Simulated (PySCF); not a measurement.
PySCF input (TPSSh/def2-TZVPD):

```python
from pyscf import gto, scf, dft

mol = gto.M(
    atom='''
    C     0.00227663    1.20322040    0.44486336
    C    -0.00323775   -1.10658101    0.32114868
    C     0.75429655    0.05058455   -0.25644294
    C    -0.75323020    0.05431008   -0.25880444
    H     0.00551906    2.07512735   -0.24949554
    H    -0.00521134   -1.21291184    1.41329693
    H    -0.00467620   -2.04349842   -0.23866461
    H     1.26715092   -0.01708750   -1.21288037
    H    -1.26341383   -0.01083375   -1.21684443
    ''',
    basis='def2-tzvpd',
    charge=-1,
    spin=0,
    verbose=4,
)

mf = dft.RKS(mol, xc='tpssh').density_fit(auxbasis='def2-universal-jkfit')
mf.grids.level = 3
mf.conv_tol = 1e-9
mf.max_cycle = 100
mf.max_memory = 1500
mf.kernel()
if not mf.converged:
    mf = mf.newton()
    mf.kernel(mf.make_rdm1())
mf.analyze()
```

Output:

```
PySCF version 2.14.0

[INPUT] verbose = 4
[INPUT] num. atoms = 9
[INPUT] num. electrons = 30
[INPUT] charge = -1
[INPUT] spin (= nelec alpha-beta = 2S) = 0
[INPUT] symmetry False subgroup None
[INPUT] Mole.unit = angstrom
[INPUT] Symbol           X                Y                Z      unit          X                Y                Z       unit  Magmom
[INPUT]  1 C      0.002276630000   1.203220400000   0.444863360000 AA    0.004302207187   2.273757023490   0.840669913254 Bohr   0.0
[INPUT]  2 C     -0.003237750000  -1.106581010000   0.321148680000 AA   -0.006118460760  -2.091135043545   0.606883050466 Bohr   0.0
[INPUT]  3 C      0.754296550000   0.050584550000  -0.256442940000 AA    1.425413896204   0.095590945634  -0.484606923178 Bohr   0.0
[INPUT]  4 C     -0.753230200000   0.054310080000  -0.258804440000 AA   -1.423398786751   0.102631177003  -0.489069511421 Bohr   0.0
[INPUT]  5 H      0.005519060000   2.075127350000  -0.249495540000 AA    0.010429511865   3.921422365094  -0.471478239900 Bohr   0.0
[INPUT]  6 H     -0.005211340000  -1.212911840000   1.413296930000 AA   -0.009848005342  -2.292071190842   2.670744130389 Bohr   0.0
[INPUT]  7 H     -0.004676200000  -2.043498420000  -0.238664610000 AA   -0.008836737304  -3.861652349781  -0.451010748526 Bohr   0.0
[INPUT]  8 H      1.267150920000  -0.017087500000  -1.212880370000 AA    2.394568197291  -0.032290695154  -2.292011721161 Bohr   0.0
[INPUT]  9 H     -1.263413830000  -0.010833750000  -1.216844430000 AA   -2.387506120688  -0.020472820402  -2.299502708902 Bohr   0.0

nuclear repulsion = 107.434509786599
number of shells = 77
number of NR pGTOs = 263
number of NR cGTOs = 193
basis = def2-tzvpd
ecp = {}

******** <class 'pyscf.df.df_jk.DFRKS'> ********
method = DFRKS
initial guess = minao
damping factor = 0
level_shift factor = 0
DIIS = <class 'pyscf.scf.diis.CDIIS'>
diis_start_cycle = 1
diis_space = 8
diis_damp = 0
SCF conv_tol = 1e-09
SCF conv_tol_grad = None
SCF max_cycles = 100
direct_scf = False
XC library pyscf.dft.libxc version 7.1.2
    S. Lehtola, C. Steigemann, M. J. T. Oliveira, and M. A. L. Marques,  SoftwareX 7, 1–5 (2018)
XC functionals = tpssh
    V. N. Staroverov, G. E. Scuseria, J. Tao, and J. P. Perdew,  J. Chem. Phys. 119, 12129 (2003)
radial grids:
    Treutler-Ahlrichs [JCP 102, 346 (1995); DOI:10.1063/1.469408] (M4) radial grids

becke partition: Becke, JCP 88, 2547 (1988); DOI:10.1063/1.454033
pruning grids: <function nwchem_prune>
grids dens level: 3
symmetrized grids: False
atomic radii adjust function: <function treutler_atomic_radii_adjust>
small_rho_cutoff = 0
Set gradient conv threshold to 3.16228e-05
Initial guess from minao.
tot grids = 105512
******** <class 'pyscf.df.df.DF'> ********
auxbasis = def2-universal-jkfit
init E= -155.780105978669
  HOMO = -0.210882309244614  LUMO = -0.0153789617107755  gap/eV = 5.31992
[...]
cycle= 11 E= -155.350904240969  delta_E= -7.38e-10  |g|= 7.24e-06  |ddm|= 0.00183
  HOMO = 0.073305494026549  LUMO = 0.150579711332315  gap/eV = 2.10274
Extra cycle  E= -155.350904240978  delta_E= -8.64e-12  |g|= 5.41e-06  |ddm|= 0.000457
converged SCF energy = -155.350904240978
**** SCF Summaries ****
Total Energy =                        -155.350904240978139
Nuclear Repulsion Energy =             107.434509786598838
One-electron Energy =                 -426.470575539886624
Two-electron Energy =                  163.685161512309662
Two-electron Coulomb Energy =          187.435023004682762
DFT Exchange-Correlation Energy =      -23.749861492373089
HOMO-LUMO gap [eV] =                     2.102738556500577
**** MO energy ****
MO #1   energy= -9.92980484261844  occ= 2
MO #2   energy= -9.91281210060435  occ= 2
MO #3   energy= -9.91260680779505  occ= 2
MO #4   energy= -9.86955270796947  occ= 2
MO #5   energy= -0.667951043471081 occ= 2
MO #6   energy= -0.440698695844834 occ= 2
MO #7   energy= -0.340979744879945 occ= 2
MO #8   energy= -0.32802483520121  occ= 2
MO #9   energy= -0.281022758041338 occ= 2
MO #10  energy= -0.199907068020476 occ= 2
MO #11  energy= -0.127999002298892 occ= 2
MO #12  energy= -0.105520075614662 occ= 2
MO #13  energy= -0.064910849551021 occ= 2
MO #14  energy= -0.0645975023483457 occ= 2
MO #15  energy= 0.073305494026549  occ= 2
MO #16  energy= 0.150579711332315  occ= 0
MO #17  energy= 0.164656515063368  occ= 0
MO #18  energy= 0.173724931304374  occ= 0
MO #19  energy= 0.188935399304877  occ= 0
MO #20  energy= 0.22749273482361   occ= 0
MO #21  energy= 0.250517808532176  occ= 0
MO #22  energy= 0.2539979846427    occ= 0
MO #23  energy= 0.262035983725499  occ= 0
MO #24  energy= 0.266756209691603  occ= 0
MO #25  energy= 0.280328021407427  occ= 0
MO #26  energy= 0.289527718110783  occ= 0
MO #27  energy= 0.301720534058277  occ= 0
MO #28  energy= 0.315516484113681  occ= 0
MO #29  energy= 0.320896357793347  occ= 0
MO #30  energy= 0.344526051255317  occ= 0
MO #31  energy= 0.348125162343674  occ= 0
MO #32  energy= 0.365505943944336  occ= 0
MO #33  energy= 0.368985201423932  occ= 0
MO #34  energy= 0.375319985654501  occ= 0
MO #35  energy= 0.384952231271522  occ= 0
MO #36  energy= 0.404541017729318  occ= 0
MO #37  energy= 0.421945122058416  occ= 0
MO #38  energy= 0.429292743706781  occ= 0
MO #39  energy= 0.432816230357531  occ= 0
MO #40  energy= 0.439044536022628  occ= 0
MO #41  energy= 0.449139205656796  occ= 0
MO #42  energy= 0.452210515202767  occ= 0
MO #43  energy= 0.460760178482524  occ= 0
MO #44  energy= 0.472859744393724  occ= 0
MO #45  energy= 0.474711147622246  occ= 0
MO #46  energy= 0.480631074221387  occ= 0
MO #47  energy= 0.494136595938061  occ= 0
MO #48  energy= 0.495443387140102  occ= 0
MO #49  energy= 0.507432176235246  occ= 0
MO #50  energy= 0.507808354117113  occ= 0
MO #51  energy= 0.529848207313211  occ= 0
MO #52  energy= 0.547169544672736  occ= 0
MO #53  energy= 0.555238518403968  occ= 0
MO #54  energy= 0.562251644563557  occ= 0
MO #55  energy= 0.573906074476728  occ= 0
MO #56  energy= 0.581394722057748  occ= 0
MO #57  energy= 0.584885932954065  occ= 0
MO #58  energy= 0.602677256391127  occ= 0
MO #59  energy= 0.611815580181208  occ= 0
MO #60  energy= 0.614383170660536  occ= 0
MO #61  energy= 0.622333449482399  occ= 0
MO #62  energy= 0.629060986783009  occ= 0
MO #63  energy= 0.642574330889978  occ= 0
MO #64  energy= 0.681314445752426  occ= 0
MO #65  energy= 0.694477591395232  occ= 0
MO #66  energy= 0.705859028627727  occ= 0
MO #67  energy= 0.722034849061893  occ= 0
MO #68  energy= 0.74866073873978   occ= 0
MO #69  energy= 0.777863658262231  occ= 0
MO #70  energy= 0.788715211518418  occ= 0
MO #71  energy= 0.801412315716043  occ= 0
MO #72  energy= 0.802174158993527  occ= 0
MO #73  energy= 0.812309418237735  occ= 0
MO #74  energy= 0.825106425604279  occ= 0
MO #75  energy= 0.835934534406639  occ= 0
MO #76  energy= 0.848802825813057  occ= 0
MO #77  energy= 0.856729084085611  occ= 0
MO #78  energy= 0.882594645496402  occ= 0
MO #79  energy= 0.884462475143514  occ= 0
MO #80  energy= 0.902081309006372  occ= 0
MO #81  energy= 0.903236629017465  occ= 0
MO #82  energy= 0.920425375566098  occ= 0
MO #83  energy= 0.936217558454337  occ= 0
MO #84  energy= 0.948160891657589  occ= 0
MO #85  energy= 0.994560700457164  occ= 0
MO #86  energy= 1.06061802031142   occ= 0
MO #87  energy= 1.13439444030626   occ= 0
MO #88  energy= 1.17160902060558   occ= 0
MO #89  energy= 1.22801964926346   occ= 0
MO #90  energy= 1.26219380740634   occ= 0
MO #91  energy= 1.30762111689819   occ= 0
MO #92  energy= 1.35305682056374   occ= 0
MO #93  energy= 1.37637400536691   occ= 0
MO #94  energy= 1.38400913590189   occ= 0
MO #95  energy= 1.41391505392553   occ= 0
MO #96  energy= 1.42445837413698   occ= 0
MO #97  energy= 1.45395369893826   occ= 0
MO #98  energy= 1.48672906406339   occ= 0
MO #99  energy= 1.48793985571383   occ= 0
MO #100 energy= 1.49127135136563   occ= 0
MO #101 energy= 1.51442725071568   occ= 0
MO #102 energy= 1.5653548955852    occ= 0
MO #103 energy= 1.56971438887945   occ= 0
MO #104 energy= 1.59734490470895   occ= 0
MO #105 energy= 1.60333137753413   occ= 0
MO #106 energy= 1.88932179712204   occ= 0
MO #107 energy= 1.95639242081007   occ= 0
```
